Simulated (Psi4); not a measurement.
# A workflow on O2 (SMILES O=O)

Wanted: a geometry optimisation (triplet O2, U-wB97X-D/def2-SVPD), then the energy (doublet [O2]+, U-wB97X-D/def2-SVPD), then a structure relaxation (doublet [O2]+, U-wB97X-D/def2-SVPD), then a single-point energy (doublet [O2]−, U-wB97X-D/def2-SVPD), then a structure relaxation (doublet [O2]−, U-wB97X-D/def2-SVPD) of O2. 

The results are computed with Psi4 1.11.

**The experiment to reproduce.**

NIST CCCBDB quotes, for the gas: adiabatic ionisation energy 12.07 eV.

From Huber and Herzberg, Constants of Diatomic Molecules, for the gas: bond length 1.20752 Å.

How close the calculation comes is told below.

## Step 1: Starting point

O2: 2 atoms, total charge 0, spin state triplet. SMILES: `O=O`. The coordinates come from a PBE0-D4/def2-TZVP relaxation. The run starts from this shape.

Bond lengths: O1–O2 1.193 Å.

## Step 2: A geometry optimisation at U-wB97X-D/def2-SVPD (density fitting) (run 1)

The input, input.in:

```
memory 1.6 GB

molecule {
  0 3
  O
  O 1 1.192806
  symmetry c1
}

set {
  reference uks
}

e_tot, wfn = optimize('wb97x-d/def2-SVPD', return_wfn=True)
```

On the command line:

```sh
$ psi4 -i input.in -o input.out -n 1
```

input.out:

```text
[...]
  Running in c1 symmetry.
[...]
  Nuclear repulsion =   28.393000607709887
[...]
  Multiplicity = 3
[...]
  Nalpha       = 9
  Nbeta        = 7
[...]
    Number of basis functions: 46
[...]
   @DF-UKS iter   1:  -150.14398868097459   -4.38513e-01   4.56769e-03 DIIS/ADIIS
[...]
   @DF-UKS iter   9:  -150.16464351063721   -6.53699e-13   2.23703e-09 DIIS
[...]
   @S^2 Observed:                2.009531763E+00
[...]
  @DF-UKS Final Energy:  -150.16464351063721
   => Energetics <=
    Nuclear Repulsion Energy =             28.3930006077098867
    One-Electron Energy =                -262.1412511379558055
    Two-Electron Energy =                  95.5640180481838115
    DFT Exchange-Correlation Energy =     -11.9804101128628009
    Empirical Dispersion Energy =          -0.0000009157123046
    VV10 Nonlocal Energy =                  0.0000000000000000
    Total Energy =                       -150.1646435106372053
[...]
 Multipole Moments:
 ------------------------------------------------------------------------------------
     Multipole            Electronic (a.u.)      Nuclear  (a.u.)        Total (a.u.)
 ------------------------------------------------------------------------------------
 L = 1.  Multiply by 2.5417464519 to convert [e a0] to [Debye]
 Dipole X            :         -0.0000000            0.0000000           -0.0000000
 Dipole Y            :         -0.0000000            0.0000000           -0.0000000
 Dipole Z            :         -0.0000001            0.0000000           -0.0000001
 Magnitude           :                                                    0.0000001
[...]
  -Total Gradient:
     Atom            X                  Y                   Z
    ------   -----------------  -----------------  -----------------
       1        0.000000000000     0.000000000000     0.000171827160
       2        0.000000000000    -0.000000000000    -0.000171827162
[...]
    Final optimized geometry and variables:
    Molecular point group: c1
    Full point group: D_inf_h
    Geometry (in Angstrom), charge = 0, multiplicity = 3:
    O
    O             1    1.192806
    Psi4 run time: 0:00:03.57
```

On the terminal:

```text
Optimizer: Optimization complete!
```

Run time: 5.1 s. Hardware: 1 thread of Intel Xeon Platinum 8259CL at 2.50GHz (Skylake/Cascade Lake), shared host; peak memory 0.27 GiB.

## Step 3: The doublet cation: the energy at U-wB97X-D/def2-SVPD (density fitting) (run 2)

The input, job.dat:

```
memory 1600 mb

molecule geom {
  1 2
  O      0.509550    -0.164850     0.262450
  O     -0.509550     0.164850    -0.262450
  symmetry c1
}

set basis def2-SVPD
set reference uks

e, wfn = energy('wb97x-d', return_wfn=True)
print_variables()
```

On the command line:

```sh
$ psi4 -n 1 job.dat job.out
```

job.out:

```text
[...]
  Running in c1 symmetry.
[...]
  Nuclear repulsion =   28.392993060744768
[...]
  Multiplicity = 2
[...]
  Nalpha       = 8
  Nbeta        = 7
[...]
    Number of basis functions: 46
[...]
   @DF-UKS iter   1:  -149.62192676360237    8.35483e-02   7.88943e-03 ADIIS/DIIS
[...]
   @DF-UKS iter   7:  -149.68390250071343   -1.49242e-09   5.50790e-08 DIIS
[...]
   @S^2 Observed:                7.528998086E-01
[...]
    Orbital Energies [Eh]
    ---------------------
    Alpha Occupied:
       1A    -19.949586     2A    -19.949464     3A     -1.889604
       4A     -1.355791     5A     -1.121345     6A     -1.097048
       7A     -1.079178     8A     -0.853213
    Alpha Virtual:
       9A     -0.559357    10A     -0.146623    11A     -0.096982
      12A     -0.054670    13A     -0.053699    14A     -0.041501
      15A      0.005457    16A      0.021452    17A      0.023914
      18A      0.160060    19A      0.160344    20A      0.174199
      21A      0.351690    22A      0.354223    23A      0.360571
      24A      0.398887    25A      0.399160    26A      0.421127
[...]
  @DF-UKS Final Energy:  -149.68390250071343
   => Energetics <=
    Nuclear Repulsion Energy =             28.3929930607447680
    One-Electron Energy =                -254.6602896683368158
    Two-Electron Energy =                  88.2570648373592235
    DFT Exchange-Correlation Energy =     -11.6736698147668498
    Empirical Dispersion Energy =          -0.0000009157137650
    VV10 Nonlocal Energy =                  0.0000000000000000
    Total Energy =                       -149.6839025007134296
[...]
 Multipole Moments:
 ------------------------------------------------------------------------------------
     Multipole            Electronic (a.u.)      Nuclear  (a.u.)        Total (a.u.)
 ------------------------------------------------------------------------------------
 L = 1.  Multiply by 2.5417464519 to convert [e a0] to [Debye]
 Dipole X            :         -0.0000002            0.0000000           -0.0000002
 Dipole Y            :         -0.0000000            0.0000000           -0.0000000
 Dipole Z            :          0.0000000            0.0000000            0.0000000
 Magnitude           :                                                    0.0000002
[...]
```

Wall time 3.3 s (1 thread of Intel Xeon Platinum 8259CL at 2.50GHz (Skylake/Cascade Lake), shared host); peak memory 0.25 GiB.

## Step 4: The doublet cation: a geometry optimisation at U-wB97X-D/def2-SVPD (density fitting) (run 3)

The input, input.inp:

```
memory 1600 MB

molecule {
  1 2
  O      0.96290995    -0.31152135     0.49595862
  O     -0.96290995     0.31152135    -0.49595862
  units bohr
  symmetry c1
}

set {
  basis        def2-SVPD
  reference    uks
  geom_maxiter 50
}

e, wfn = opt('wb97x-d', return_wfn=True)
print_variables()
```

On the command line:

```sh
$ psi4 input.inp input.out -n 1
```

input.out:

```text
[...]
  Running in c1 symmetry.
[...]
  Nuclear repulsion =   28.392993031497380
[...]
  Multiplicity = 2
[...]
  Nalpha       = 8
  Nbeta        = 7
[...]
    Number of basis functions: 46
[...]
   @DF-UKS iter   1:  -149.62192676274540    8.35483e-02   7.88943e-03 DIIS/ADIIS
[...]
   @DF-UKS iter   5:  -149.70078037492206   -5.40012e-13   1.46244e-09 DIIS
[...]
   @S^2 Observed:                7.525101664E-01
[...]
    Orbital Energies [Eh]
    ---------------------
    Alpha Occupied:
       1A    -19.945616     2A    -19.945472     3A     -1.981159
       4A     -1.331090     5A     -1.165192     6A     -1.126618
       7A     -1.115352     8A     -0.822792
    Alpha Virtual:
       9A     -0.526465    10A     -0.097465    11A     -0.079412
      12A     -0.058640    13A     -0.057934    14A      0.003640
      15A      0.020757    16A      0.023857    17A      0.044105
      18A      0.157662    19A      0.157968    20A      0.179841
      21A      0.340646    22A      0.371076    23A      0.373203
      24A      0.406281    25A      0.406635    26A      0.417240
[...]
  @DF-UKS Final Energy:  -149.70078037492206
   => Energetics <=
    Nuclear Repulsion Energy =             30.7415198386327368
    One-Electron Energy =                -259.0303415208136926
    Two-Electron Energy =                  90.3366202985141058
    DFT Exchange-Correlation Energy =     -11.7485784228246377
    Empirical Dispersion Energy =          -0.0000005684305773
    VV10 Nonlocal Energy =                  0.0000000000000000
    Total Energy =                       -149.7007803749220614
[...]
 Multipole Moments:
 ------------------------------------------------------------------------------------
     Multipole            Electronic (a.u.)      Nuclear  (a.u.)        Total (a.u.)
 ------------------------------------------------------------------------------------
 L = 1.  Multiply by 2.5417464519 to convert [e a0] to [Debye]
 Dipole X            :         -0.0000001            0.0000000           -0.0000001
 Dipole Y            :         -0.0000000            0.0000000           -0.0000000
 Dipole Z            :          0.0000000            0.0000000            0.0000000
 Magnitude           :                                                    0.0000001
[...]
  -Total Gradient:
     Atom            X                  Y                   Z
    ------   -----------------  -----------------  -----------------
       1       -0.000021837146     0.000000000000     0.000000000000
       2        0.000021837137     0.000000000000    -0.000000000000
[...]
```

On the terminal:

```text
Optimizer: Optimization complete!
```

Run time: 15 s. Hardware: 1 thread of Intel Xeon Platinum 8259CL at 2.50GHz (Skylake/Cascade Lake), shared host; peak memory 0.29 GiB.

The path in brief:

```
step  energy from the first frame kept (eV)  largest force (eV/Å)
   0                                 0.0000                8.9625
   1                                -0.4547                1.1074
   2                                -0.4584                0.4894
   3                                -0.4591                0.1979
   4                                -0.4592                0.0831
   5                                -0.4593                0.0344
   6                                -0.4593                0.0011
```

After the run. Bond lengths: O1–O2 1.102 Å.

## Step 5: The doublet anion: the energy at U-wB97X-D/def2-SVPD (density fitting) (run 4)

The input, o2.inp:

```
memory 1.6 GB

molecule {
  -1 2
  O      0.509550    -0.164850     0.262450
  O     -0.509550     0.164850    -0.262450
  symmetry c1
}

set {
  basis def2-SVPD
  reference uks
}

energy('wb97x-d')
```

On the command line:

```sh
$ psi4 o2.inp o2.out -n 1
```

o2.out:

```text
[...]
  Running in c1 symmetry.
[...]
  Nuclear repulsion =   28.392993060744768
[...]
  Multiplicity = 2
[...]
  Nalpha       = 9
  Nbeta        = 8
[...]
    Number of basis functions: 46
[...]
   @DF-UKS iter   1:  -150.03527105980965   -3.29796e-01   1.08710e-02 ADIIS/DIIS
[...]
   @DF-UKS iter   8:  -150.16262664757411   -2.22622e-08   3.09452e-07 DIIS
[...]
   @S^2 Observed:                7.554303076E-01
[...]
    Orbital Energies [Eh]
    ---------------------
    Alpha Occupied:
       1A    -19.006967     2A    -19.006734     3A     -1.020877
       4A     -0.529663     5A     -0.294971     6A     -0.273619
       7A     -0.257499     8A     -0.021264     9A      0.018385
    Alpha Virtual:
      10A      0.290152    11A      0.355353    12A      0.387831
      13A      0.390931    14A      0.406741    15A      0.406759
      16A      0.437873    17A      0.587498    18A      0.712455
      19A      0.719201    20A      0.719469    21A      0.861425
      22A      0.899909    23A      0.906259    24A      0.912187
      25A      0.912657    26A      0.916221    27A      0.920862
[...]
  @DF-UKS Final Energy:  -150.16262664757411
   => Energetics <=
    Nuclear Repulsion Energy =             28.3929930607447680
    One-Electron Energy =                -268.2903200398653212
    Two-Electron Energy =                 101.9023077659878993
    DFT Exchange-Correlation Energy =     -12.1676065187276983
    Empirical Dispersion Energy =          -0.0000009157137650
    VV10 Nonlocal Energy =                  0.0000000000000000
    Total Energy =                       -150.1626266475741147
[...]
 Multipole Moments:
 ------------------------------------------------------------------------------------
     Multipole            Electronic (a.u.)      Nuclear  (a.u.)        Total (a.u.)
 ------------------------------------------------------------------------------------
 L = 1.  Multiply by 2.5417464519 to convert [e a0] to [Debye]
 Dipole X            :          0.0000000            0.0000000            0.0000000
 Dipole Y            :         -0.0000000            0.0000000           -0.0000000
 Dipole Z            :          0.0000000            0.0000000            0.0000000
 Magnitude           :                                                    0.0000000
[...]
```

Run time: 3.3 s. Hardware: 1 thread of Intel Xeon Platinum 8259CL at 2.50GHz (Skylake/Cascade Lake), shared host; peak memory 0.26 GiB.

## Step 6: The doublet anion: a structure relaxation at U-wB97X-D/def2-SVPD (density fitting) (run 5)

The input, o2.py:

```python
import psi4

psi4.set_memory(1600000000)
psi4.set_num_threads(1)
psi4.set_output_file('o2.out', False)

molecule = psi4.geometry("""
-1 2
O      0.96290995    -0.31152135     0.49595862
O     -0.96290995     0.31152135    -0.49595862
units au
symmetry c1
""")

psi4.set_options({
    'basis': 'def2-SVPD',
    'reference': 'uks',
    'geom_maxiter': 50,
})

energy_value = psi4.optimize("wb97x-d", molecule=molecule)
print(f'total energy {energy_value:.8f} hartree = {energy_value * 27.211386:.5f} eV')
print(molecule.to_string(dtype='xyz', units='Angstrom'))
```

On the command line:

```sh
$ python o2.py
```

o2.out:

```text
[...]
  Running in c1 symmetry.
[...]
  Nuclear repulsion =   28.392993031497380
[...]
  Multiplicity = 2
[...]
  Nalpha       = 9
  Nbeta        = 8
[...]
    Number of basis functions: 46
[...]
   @DF-UKS iter   1:  -150.03527106006081   -3.29796e-01   1.08710e-02 DIIS/ADIIS
[...]
   @DF-UKS iter   6:  -150.18076503896009   -1.79057e-12   2.57324e-09 DIIS
[...]
   @S^2 Observed:                7.566624422E-01
[...]
  @DF-UKS Final Energy:  -150.18076503896009
   => Energetics <=
    Nuclear Repulsion Energy =             25.7054678647033583
    One-Electron Energy =                -263.1439286526033356
    Two-Electron Energy =                  99.3564128604504475
    DFT Exchange-Correlation Energy =     -12.0987154486192754
    Empirical Dispersion Energy =          -0.0000016628912630
    VV10 Nonlocal Energy =                  0.0000000000000000
    Total Energy =                       -150.1807650389600894
[...]
 Multipole Moments:
 ------------------------------------------------------------------------------------
     Multipole            Electronic (a.u.)      Nuclear  (a.u.)        Total (a.u.)
 ------------------------------------------------------------------------------------
 L = 1.  Multiply by 2.5417464519 to convert [e a0] to [Debye]
 Dipole X            :         -0.0000001            0.0000000           -0.0000001
 Dipole Y            :         -0.0000000            0.0000000           -0.0000000
 Dipole Z            :          0.0000000            0.0000000            0.0000000
 Magnitude           :                                                    0.0000001
[...]
  -Total Gradient:
     Atom            X                  Y                   Z
    ------   -----------------  -----------------  -----------------
       1       -0.000059567876    -0.000000000000    -0.000000000000
       2        0.000059567876     0.000000000000     0.000000000000
[...]
    Final optimized geometry and variables:
    Molecular point group: c1
    Full point group: D_inf_h
    Geometry (in Bohr), charge = -1, multiplicity = 2:
    O            1.244871331206    -0.000000000000     0.000000000000
    O           -1.244871331206     0.000000000000    -0.000000000000
[...]
```

Standard output:

```text
Optimizer: Optimization complete!
total energy -150.18076504 hartree = -4086.62677 eV
2
-1 2 O2
O                     0.658757538691     0.000000000000     0.000000000000
O                    -0.658757538691     0.000000000000     0.000000000000
```

Run time: 16 s. Hardware: 1 thread of Intel Xeon Platinum 8259CL at 2.50GHz (Skylake/Cascade Lake), shared host; peak memory 0.29 GiB.

Steps, from the record of the run:

```
step  energy from the first frame kept (eV)  largest force (eV/Å)
   0                                 0.0000                9.0646
   1                                -0.4496                2.2457
   2                                -0.4891                0.6741
   3                                -0.4931                0.2195
   4                                -0.4935                0.0734
   5                                -0.4936                0.0248
   6                                -0.4936                0.0031
```

After the run. Bond lengths: O1–O2 1.318 Å.

## Step 7: Summary of results

```
                                                               quantity          value
                    run 1, U-wB97X-D/def2-SVPD: total energy at the end  -150.16464 Eh
                              run 1, U-wB97X-D/def2-SVPD: dipole moment         0.00 D
         run 1, U-wB97X-D/def2-SVPD: HOMO energy (highest over α and β)      -11.04 eV
          run 1, U-wB97X-D/def2-SVPD: LUMO energy (lowest over α and β)       -1.16 eV
                                run 1, U-wB97X-D/def2-SVPD: bond length        1.193 Å
                          run 1, U-wB97X-D/def2-SVPD: dispersion energy    0.00 kJ/mol
                                       run 1, U-wB97X-D/def2-SVPD: ⟨S²⟩          2.010
                                    doublet cation, run 2: total energy  -149.68390 Eh
              doublet cation, run 2: HOMO energy (highest over α and β)      -23.22 eV
               doublet cation, run 2: LUMO energy (lowest over α and β)      -15.22 eV
                               doublet cation, run 2: dispersion energy    0.00 kJ/mol
                                            doublet cation, run 2: ⟨S²⟩          0.753
                         doublet cation, run 3: total energy at the end  -149.70078 Eh
              doublet cation, run 3: HOMO energy (highest over α and β)      -22.39 eV
               doublet cation, run 3: LUMO energy (lowest over α and β)      -14.33 eV
                                     doublet cation, run 3: bond length        1.102 Å
                               doublet cation, run 3: dispersion energy    0.00 kJ/mol
                                            doublet cation, run 3: ⟨S²⟩          0.753
                                     doublet anion, run 4: total energy  -150.16263 Eh
               doublet anion, run 4: HOMO energy (highest over α and β)        1.01 eV
                doublet anion, run 4: LUMO energy (lowest over α and β)        7.90 eV
                                doublet anion, run 4: dispersion energy    0.00 kJ/mol
                                             doublet anion, run 4: ⟨S²⟩          0.755
                          doublet anion, run 5: total energy at the end  -150.18077 Eh
               doublet anion, run 5: HOMO energy (highest over α and β)        0.06 eV
                doublet anion, run 5: LUMO energy (lowest over α and β)        7.21 eV
 adiabatic electron affinity (to the doublet anion, no zero-point term)       0.439 eV
adiabatic ionisation energy (to the doublet cation, no zero-point term)      12.622 eV
```

In words: The adiabatic electron affinity (to the doublet anion, no zero-point term) is 0.44 eV (42.3 kJ/mol). The adiabatic ionisation energy (to the doublet cation, no zero-point term) is 12.62 eV (291 kcal/mol). The measured adiabatic value is 12.07 eV (NIST CCCBDB), which includes the change in zero-point energy. Experiment gives 1.208 Å for the bond length (Huber and Herzberg, Constants of Diatomic Molecules), so the computed value is 0.015 Å (1.2 %) too low. The optimisation (doublet cation, run 3) took 7 steps and changed the energy by -0.459 eV. The HOMO (doublet anion, run 4) lies at positive energy, 1.01 eV; only total energies tell whether the electron is bound.
